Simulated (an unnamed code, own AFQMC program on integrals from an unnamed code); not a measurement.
# SiNH₃ (singlet): quantum Monte Carlo beside coupled cluster at distance Si1–N2 = 1.884 Å, cc-pVDZ, part 2 of 2

unnamed code, Gaussian basis, and an in-house AFQMC program on its integrals; all values are calculated; cc-pVDZ, frozen cores. The steps go on from the part before.

## 11. Phaseless AFQMC, single-determinant trial on RHF

It reads the integrals that the CCSD(T) run on this determinant wrote.

Run with:

```console
> afqmc ham --method phaseless --trial hf --walkers 120 --populations 1 --least-time 40 --time-step 0.005 --steps-per-block 20 --equilibration-blocks 112 --max-blocks 600 --target-error 0.00126 --factor-cut 1e-05 --seed 4764 --taylor-order 6
```

What it wrote:

```text
orbitals 41  electrons 6 6  factors 319 of 452
reference energy -345.09768025 Eh
CCSD correlation -0.29415100 Eh in 11 cycles, weight of the determinant in the CISD state 0.8615
energy of the start -345.097680 Eh
 block  time / (1/Eh)  mean weight  energy / Eh
     1     0.100  1.0004  -345.174206
     2     0.200  1.0023  -345.227944
     3     0.300  1.0017  -345.266495
     4     0.400  1.0020  -345.283301
     5     0.500  1.0014  -345.295534
     6     0.600  1.0020  -345.324898
     7     0.700  1.0004  -345.335920
     8     0.800  1.0006  -345.345912
     9     0.900  1.0008  -345.341481
    10     1.000  1.0003  -345.383414
    18     1.800  1.0010  -345.394406
    35     3.500  1.0012  -345.416142
    52     5.200  1.0006  -345.387403
    69     6.900  0.9984  -345.396238
    86     8.600  0.9983  -345.405356
   103    10.300  0.9968  -345.375740
   120    12.000  1.0001  -345.429750
   137    13.700  0.9991  -345.411625
   154    15.400  1.0002  -345.419390
   171    17.100  0.9993  -345.413272
   188    18.800  1.0017  -345.401320
   205    20.500  1.0002  -345.451379
   222    22.200  1.0015  -345.398903
   239    23.900  0.9990  -345.436095
   256    25.600  0.9962  -345.453259
   273    27.300  0.9970  -345.430248
   290    29.000  0.9994  -345.371206
   307    30.700  0.9984  -345.368218
   324    32.400  0.9984  -345.399881
   341    34.100  1.0009  -345.463522
   358    35.800  1.0002  -345.425321
   375    37.500  0.9975  -345.422990
   392    39.200  1.0003  -345.403057
   409    40.900  1.0030  -345.415766
   426    42.600  1.0000  -345.399516
   443    44.300  0.9994  -345.372885
   460    46.000  1.0030  -345.421360
   477    47.700  1.0000  -345.427282
   494    49.400  1.0010  -345.453298
   511    51.100  1.0013  -345.474609
   528    52.800  1.0009  -345.426642
   545    54.500  0.9989  -345.394528
   562    56.200  1.0018  -345.455096
   579    57.900  0.9993  -345.420612
   596    59.600  1.0009  -345.394913
   613    61.300  0.9992  -345.396334
   630    63.000  1.0002  -345.393953
   647    64.700  1.0018  -345.407050
   664    66.400  0.9992  -345.449673
   681    68.100  1.0018  -345.376629
   698    69.800  1.0001  -345.377479
blocks merged  error / Eh  count
     1  0.001084  600
     2  0.001462  300
     4  0.001924  150
     8  0.002392  75
    16  0.002892  37
    32  0.003725  18
    64  0.003454  9
energy -345.411753 +/- 0.003725 Eh
```

Energy -9399.1326 ± 0.1014 eV. The run doesn't count as converged. Caveats: constraint bias not in the error; error not settled; error above the target.

## 12. Free-projection AFQMC, CISD trial on RHF

It reads the integrals that the CCSD(T) run on this determinant wrote.

Run with:

```console
> afqmc ham --method free --trial cisd --walkers 60 --time-step 0.03 --max-blocks 80 --target-error 0.00042 --factor-cut 1e-05 --seed 4458 --times 0,0.21,0.42,0.81,1.2,1.8,2.4,3 --taylor-order 8
```

What it wrote:

```text
orbitals 41  electrons 6 6  factors 319 of 452
reference energy -345.09768025 Eh
CCSD correlation -0.29415100 Eh in 11 cycles, weight of the determinant in the CISD state 0.8615
repeat  energy at the last time / Eh  error
    10  -345.399796  0.001681
    20  -345.403149  0.001899
    30  -345.403337  0.001460
    40  -345.402650  0.001272
    50  -345.401514  0.001097
    60  -345.401335  0.000970
    70  -345.401667  0.000977
    80  -345.401397  0.000898
time / (1/Eh)  energy / Eh  error  mean overlap
  0.00  -345.390567  0.000491  1.1589
  0.21  -345.396085  0.000434  1.1505
  0.42  -345.399587  0.000406  1.1353
  0.81  -345.401165  0.000497  1.1315
  1.20  -345.401459  0.000563  1.1378
  1.80  -345.402119  0.000712  1.1598
  2.40  -345.403459  0.000817  1.1412
  3.00  -345.401397  0.000898  1.1913
energy -345.401397 +/- 0.000898 Eh
```

Energy -9398.8508 ± 0.0244 eV. Caveats: remainder of the start not in the error; error above the target.

## 13. Phaseless AFQMC, single-determinant trial on RHF (settings varied)

It reads the integrals that the CCSD(T) run on this determinant wrote.

Run with:

```console
> afqmc ham --method phaseless --trial hf --walkers 160 --populations 1 --least-time 40 --time-step 0.005 --steps-per-block 25 --equilibration-blocks 24 --max-blocks 160 --target-error 0.00084 --factor-cut 0.001 --seed 5630 --taylor-order 8
```

What it wrote:

```text
orbitals 41  electrons 6 6  factors 211 of 452
reference energy -345.09768025 Eh
CCSD correlation -0.29412898 Eh in 11 cycles, weight of the determinant in the CISD state 0.8615
energy of the start -345.097680 Eh
 block  time / (1/Eh)  mean weight  energy / Eh
     1     0.125  1.0004  -345.188240
     2     0.250  1.0006  -345.240123
     3     0.375  1.0013  -345.287329
     4     0.500  1.0008  -345.303599
     5     0.625  1.0000  -345.304751
     6     0.750  1.0011  -345.321710
     7     0.875  1.0016  -345.356217
     8     1.000  1.0007  -345.367944
     9     1.125  1.0006  -345.371683
    10     1.250  1.0013  -345.384080
    13     1.625  0.9979  -345.395189
    17     2.125  1.0002  -345.402294
    21     2.625  1.0006  -345.370101
    25     3.125  1.0010  -345.383140
    29     3.625  1.0005  -345.427409
    33     4.125  0.9993  -345.395526
    37     4.625  1.0005  -345.385676
    41     5.125  0.9969  -345.421346
    45     5.625  0.9994  -345.434800
    49     6.125  1.0005  -345.413668
    53     6.625  0.9998  -345.413412
    57     7.125  0.9995  -345.390515
    61     7.625  0.9992  -345.406940
    65     8.125  0.9994  -345.418479
    69     8.625  1.0016  -345.432769
    73     9.125  1.0013  -345.457448
    77     9.625  0.9997  -345.410769
    81    10.125  1.0001  -345.426169
    85    10.625  1.0023  -345.402166
    89    11.125  0.9995  -345.387813
    93    11.625  1.0015  -345.403535
    97    12.125  1.0003  -345.377983
   101    12.625  1.0007  -345.379795
   105    13.125  1.0011  -345.404571
   109    13.625  0.9982  -345.409867
   113    14.125  0.9998  -345.391305
   117    14.625  1.0002  -345.388517
   121    15.125  1.0019  -345.412800
   125    15.625  1.0009  -345.390067
   129    16.125  0.9997  -345.417579
   133    16.625  0.9989  -345.392855
   137    17.125  1.0011  -345.380856
   141    17.625  1.0007  -345.433111
   145    18.125  0.9992  -345.382878
   149    18.625  1.0006  -345.379875
   153    19.125  1.0002  -345.402390
   157    19.625  0.9999  -345.406882
   161    20.125  0.9999  -345.403129
   165    20.625  0.9996  -345.368430
   169    21.125  1.0004  -345.367370
   173    21.625  1.0015  -345.406173
   177    22.125  1.0016  -345.395606
   181    22.625  1.0001  -345.389084
blocks merged  error / Eh  count
     1  0.001685  160
     2  0.002180  80
     4  0.002762  40
     8  0.003399  20
    16  0.004419  10
energy -345.403599 +/- 0.003399 Eh
```

Energy -9398.9107 ± 0.0925 eV. The run doesn't count as converged. Caveats: constraint bias not in the error; error not settled; halves of the run differ; error above the target. The error still grows with block length (0.0752 to 0.1202 eV), so the bar may be too small.

## 14. UHF

File in.yaml:

```yaml
crystal:
  periodic: [false, false, false]
  atoms:
    - {symbol: Si, position_ang: [0.000000, -0.085928, 0.687238]}
    - {symbol: N, position_ang: [0.000000, 0.058135, -1.191246]}
    - {symbol: H, position_ang: [0.000000, 1.429460, 0.913209]}
    - {symbol: H, position_ang: [0.000000, 0.913927, -1.723877]}
    - {symbol: H, position_ang: [0.000000, -0.756936, -1.784738]}
basis:
  gaussian: {orbitals: cc-pVDZ}
magnetization: {spin_polarized: true, initial_magnetization: 0}
hamiltonian: {xc: hf}
output: {orbitals: {seedname: orbitals}}
```

Run with:

```console
> dft run in.yaml --threads 1 --pin off --events-out ev --progress --plain --max-ram 1382MiB
```

What it wrote:

```text
Functional definition: HF
  name "HF"
  cite "Fock, Z. Phys. 61, 126 (1930) doi:10.1007/BF01340294"
  parent pbe
  exchange = exact_x
  correlation = 0
452 factors; integrals over basis functions are off by at most 1.3e-3 eV
mean field evaluation 1: about -9388.6094 eV, gradient 2.0e1 eV
mean field evaluation 2: about -9388.6109 eV, gradient 2.0e1 eV
mean field evaluation 4: about -9390.5625 eV, gradient 1.6e0 eV
mean field evaluation 8: about -9390.5863 eV, gradient 7.9e-4 eV
mean field evaluation 16: about -9384.3993 eV, gradient 1.1e1 eV
mean field evaluation 32: about -9382.1629 eV, gradient 8.9e0 eV
mean field -9390.58626999 eV, -345.0976802542 hartree, gradient 3.3e-6 eV, S^2 0.000000; 1 other end points of the search recorded, 0 dependent functions left out
reference -9390.58626999 eV, -345.0976802542 hartree; 12, 12 occupied and 35, 35 virtual orbitals, 452 factors
Total energy: -9390.58626999 eV, -345.0976802542 hartree
```

Run time: 0.45 s. Hardware: 1 thread of Arm Neoverse V2, shared host.

From the report: ⟨S²⟩ of the determinant 0.000 (pure singlet: 0.00).

## 15. All levels side by side

On the RHF determinant, counted from CCSDT(Q) (a yardstick, not exact):

```tsv
level	energy (eV)	from CCSDT(Q) (meV)	statistical error (meV)
HF	-9390.5863	+8300.3	
MP2	-9397.7707	+1115.8	
CCSD	-9398.5905	+296.0	
CCSD(T)	-9398.8376	+48.9	
CCSDT(Q)	-9398.8865	0.0	
Phaseless AFQMC, CISD trial, step 0.005, 60 walkers	-9398.8632	+23.3	16.5
Free-projection AFQMC, CISD trial, step 0.03, 60 walkers	-9398.8508	+35.7	24.4
```

The functionals' totals stand on their own zeros and serve differences with other points: PBE -9409.634 eV; r2SCAN -9413.873 eV; PBE0 -9410.415 eV; B3LYP -9416.203 eV; wB97M-V -9414.338 eV; B2PLYP -9410.575 eV.

## 16. What came out

What follows sums up all 2 parts.

```
                                              quantity             value
                          CCSD(T) on RHF from CCSDT(Q)         +48.9 meV
      Phaseless AFQMC, CISD trial on RHF from CCSDT(Q)  +23.3 ± 16.5 meV
Free-projection AFQMC, CISD trial on RHF from CCSDT(Q)  +35.7 ± 24.4 meV
```

On RHF the phaseless walk with the CISD trial lies +23.3 meV from CCSDT(Q), within three error bars. Free projection has no constraint; at the last time it gives +35.7 ± 24.4 meV. Error bars are statistical and leave out the constraint, the time step and what remains of the start.
